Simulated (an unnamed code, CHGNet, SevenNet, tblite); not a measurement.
# Elastic constant C13 of wurtzite AlN: levels of theory against measurement

Reference value: 98.9 GPa (measured, temperature not stated, no zero-point or thermal correction; as tabulated in Oses et al. (2018), arXiv:1811.08464).

```
level (code)                   value (GPa)  cell (Å³/atom)  difference (%)
-----------------------------  -----------  --------------  --------------
GFN1-xTB (tblite)                     57.6           12.96             -42
CHGNet 0.3.0                           157           10.63             +59
SevenNet-0                             111           10.62           +12.2
SevenNet-l3i5                          107           10.63            +8.2
LDA (unnamed code)                           112           10.21           +13.2
PBE (unnamed code)                          97.4           10.65            -1.5
PBEsol (unnamed code)                        107           10.46            +8.2
r²SCAN (unnamed code)                        105           10.40            +6.2
B3LYP (VWN-RPA form) (unnamed code)         94.2           10.52            -4.8
HSE06 (unnamed code)                         104           10.45            +5.2
PBE0 (unnamed code)                          109           10.37           +10.2
Hartree–Fock (unnamed code)                  104           10.34            +5.2
```

The reference's temperature isn't stated, so close values are not ranked against it. Off by more than 25 %, or 35 % on the side where a correction would as a rule narrow the miss (bounds picked here): CHGNet 0.3.0 (+59 %), GFN1-xTB (-42 %).

The reference isn't brought to a static lattice, while the calculations are for one, so the differences are not the levels' errors alone.  GFN1-xTB: the method was fitted mainly to molecules. GFN1-xTB: the run uses a supercell at the zone centre in place of a k mesh. Values are at the level's own relaxed cell; HSE06 at the measured cell. Cutoffs and k meshes differ between the levels. The unnamed code's density-functional and Hartree–Fock values are scalar-relativistic unless marked +SOC, with PAW data made under PBE.

Machine-learned potentials (CHGNet 0.3.0, SevenNet-0, SevenNet-l3i5) are trained on DFT data: a solid inside that data is no test of them.

Differences are worked out from the printed values.

The unnamed code is an electronic-structure program.
